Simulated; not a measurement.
## YIr$_{2}$: computed property card

YIr$_{2}$:
```xyz
6
Lattice="0.0000 3.7696 3.7696 3.7696 0.0000 3.7696 3.7696 3.7696 0.0000" Properties=species:S:1:pos:R:3 pbc="T T T"
Y      3.7696     3.7696     3.7696
Y      5.6544     5.6544     5.6544
Ir     0.9424     0.9424     0.9424
Ir     0.9424     2.8272     2.8272
Ir     2.8272     2.8272     0.9424
Ir     2.8272     0.9424     2.8272
```

Space group Fd-3m (No. 227), cubic Laves (MgCu2 type); conventional cell a = b = c = 7.539 Å, α = β = γ = 90.00°.

Method: plane-wave PAW r²SCAN. The cell and atoms are relaxed at this level. Other levels are named where they apply.

### Cell and energy

Volume per atom: 17.86 Å³
Density: 14.67 g/cm³
Formation energy from the elements (no fitted shifts): -85 kJ/mol of atoms

### Electronic structure

- Electronic character = metallic (no gap)
- Density of states at the Fermi level = 0.44 states/eV per atom (mean over ±0.08 eV)
- Gap with spin–orbit coupling = none (metallic)

### Mechanics

* **Bulk modulus (Birch–Murnaghan fit)**: 212 GPa
* **Pressure derivative B′**: 4.6

### Charges

* **Bader charges**: Y +1.73, Ir -0.87 e

Measured values beside these (the calculation is for a static lattice, so differences also hold thermal and zero-point effects unless the basis says static lattice):

| quantity | measured | r²SCAN | basis and source |
|---|---|---|---|
| ΔH_f (eV/atom) | -0.62 | -0.88 | room temperature; 298 K; as given in Amanda Wang, Ryan Kingsbury, Matthew McDermott et al., Scientific Reports (2021), doi:10.1038/s41598-021-94550-5 |

The workflow started from an entry of the Crystallography Open Database (COD). Its standing as an ambient phase is unchecked. The r²SCAN relaxation kept the symmetry of its start; its stability against distortions is not shown here. The run is not spin-polarised. The references are the lowest solids computed at this level, not always the standard phases. Spin–orbit coupling is left out wherever it is not named.

Potentials: the later of the program's two PAW sets.
